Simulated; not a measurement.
**CHAl (triplet): inputs that go wrong**

3 inputs are run for CHAl (triplet) as typed; the log has to tell whether the result can be used and what must change.

Method: the settings change from run to run; program: unnamed code, Gaussian basis.

21 further runs of the same task are left out: 9 that didn't finish, 12 set aside as unsound or not needed.

**1. What is computed**

The geometry is a PBE0/def2-TZVP stationary point (not a proven minimum) of the parent state, kept for this charge and spin.

3 atoms, charge 0, spin multiplicity 3.

Atoms are counted from 1 here; the program's logs count them from 0.

Bond lengths: Al1–C2 1.850 Å, C2–H3 1.096 Å. Angles: Al1–C2–H3 134.6°.

As a file:

```
Al    0.0000    0.0337    0.6210
C     0.0000   -0.1249   -1.2226
H     0.0000    0.5868   -2.0559
```

**2. Input 1**

in.yaml reads:

```yaml
crystal:
  periodic: [false, false, false]
  atoms:
    - {symbol: Al, position_ang: [0.000000, 0.033682, 0.621048]}
    - {symbol: C, position_ang: [0.000000, -0.124908, -1.222629]}
    - {symbol: H, position_ang: [0.000000, 0.586788, -2.055880]}
basis:
  gaussian: {orbitals: 6-31G, fitting: {mean_field: def2-universal-jkfit}}
magnetization: {spin_polarized: false, initial_magnetization: 2}
correlation: {method: fic_mrcisd_q, electrons: outside_noble_gas, active_space: {window: {electrons: 4, orbitals: 4}, states: [{multiplicity: 3, weights: [1, 1]}], root: 2}}
```

Launch:

```bash
$ dft run in.yaml --threads 1 --pin off --events-out ev --progress --plain --max-ram 2393MiB
```

What it wrote:

```text
Error: the active space averages no state 2, counted from zero
```

Run time: 0.03 s. Hardware: 1 thread of Arm Neoverse V1, shared host.

**Diagnosis.** The run was refused. The root asked for lies beyond the states averaged. To mend it, average more states or name a lower root.

**3. Input 2**

in.yaml reads:

```yaml
crystal:
  periodic: [false, false, false]
  atoms:
    - {symbol: Al, position_ang: [0.000000, 0.033682, 0.621048]}
    - {symbol: C, position_ang: [0.000000, -0.124908, -1.222629]}
    - {symbol: H, position_ang: [0.000000, 0.586788, -2.055880]}
basis:
  gaussian: {orbitals: def2-SVP}
magnetization: {spin_polarized: false, initial_magnetization: 2}
hamiltonian: {xc: pbe0}
correlation: {method: sc_nevpt2, electrons: outside_noble_gas, active_space: {window: {electrons: 4, orbitals: 4}}}
```

The command is unchanged.

What it wrote:

```text
Error: invalid value for `correlation.active_space`: it starts from restricted Hartree–Fock orbitals; set hamiltonian.xc: hf without magnetization.spin_polarized
```

Wall time 0.03 s (1 thread of Arm Neoverse V1, shared host).

What is wrong: The run was refused. An active space is asked on a functional's orbitals. Cure: start from Hartree-Fock.

**4. Input 3**

in.yaml reads:

```yaml
crystal:
  periodic: [false, false, false]
  atoms:
    - {symbol: Al, position_ang: [0.000000, 0.033682, 0.621048]}
    - {symbol: C, position_ang: [0.000000, -0.124908, -1.222629]}
    - {symbol: H, position_ang: [0.000000, 0.586788, -2.055880]}
basis:
  gaussian: {orbitals: aug-cc-pVTZ}
magnetization: {spin_polarized: false, initial_magnetization: 2}
correlation: {method: ccsdtq, electrons: all, diis_vectors: 4}
accuracy: high
scf: {lower_state_search: light}
output: {forces: true}
```

The command is unchanged.

What it wrote:

```text
Functional definition: HF
  name "HF"
  cite "Fock, Z. Phys. 61, 126 (1930) doi:10.1007/BF01340294"
  parent pbe
  exchange = exact_x
  correlation = 0
1680 factors; integrals over basis functions are off by at most 2.9e-9 eV
mean field evaluation 1: about -7623.5027 eV, gradient 2.2e1 eV
mean field evaluation 2: about -7623.5064 eV, gradient 2.2e1 eV
mean field evaluation 4: about -7625.8230 eV, gradient 3.2e0 eV
mean field evaluation 8: about -7626.5238 eV, gradient 7.4e-1 eV
mean field evaluation 16: about -7626.5524 eV, gradient 5.6e-7 eV
mean field evaluation 32: about -7621.2920 eV, gradient 2.4e1 eV
mean field evaluation 64: about -7624.6501 eV, gradient 5.7e-7 eV
mean field evaluation 96: about -7626.5526 eV, gradient 3.8e-1 eV
mean field evaluation 128: about -7624.0465 eV, gradient 8.7e0 eV
mean field evaluation 160: about -7616.1272 eV, gradient 7.9e0 eV
mean field evaluation 192: about -7615.1434 eV, gradient 5.7e0 eV
mean field evaluation 224: about -7624.6329 eV, gradient 7.9e-1 eV
mean field evaluation 256: about -7622.8618 eV, gradient 8.5e-1 eV
mean field evaluation 288: about -7621.6397 eV, gradient 1.1e-3 eV
mean field evaluation 320: about -7622.2724 eV, gradient 2.9e-3 eV
mean field evaluation 352: about -7617.6433 eV, gradient 1.7e1 eV
mean field -7626.55239870 eV, -280.2706311895 hartree, gradient 3.4e-8 eV, S^2 2.000000; 8 other end points of the search recorded, 0 dependent functions left out
mean field evaluation 384: about -7626.5507 eV, gradient 1.9e0 eV
mean field evaluation 416: about -7625.1941 eV, gradient 1.3e0 eV
determinant -7626.55239870 eV, -280.2706311895 hartree, with singles and doubles -7634.39390894 eV, -280.5588013754 hartree
determinant -7624.65006894 eV, -280.2007218599 hartree, with singles and doubles -7632.94180251 eV, -280.5054374486 hartree
determinant -7622.27240503 eV, -280.1133443230 hartree, with singles and doubles -7630.91455055 eV, -280.4309373131 hartree
reference -7626.55239870 eV, -280.2706311895 hartree; 11, 9 occupied and 108, 110 virtual orbitals, 1680 factors
```

Wall time 99 s (1 thread of Arm Neoverse V1, shared host).

Diagnosis: The run was cut at its time limit. The job is too large for the time given. Cure: a smaller basis or space, or a lower level; a longer limit helps only where the log shows it near its end.

**5. How the runs ended**

```csv
input,level,ended,cause,time
1,"MRCISD+Q(4,4)/6-31G",refused,the root asked for lies beyond the states averaged,0.03 s
2,"NEVPT2(4,4)/def2-SVP",refused,an active space is asked on a functional's orbitals,0.03 s
3,CCSDTQ on ROHF/aug-cc-pVTZ,cut at its time limit,the job is too large for the time given,99 s
```

2 refused, 1 cut at its time limit.
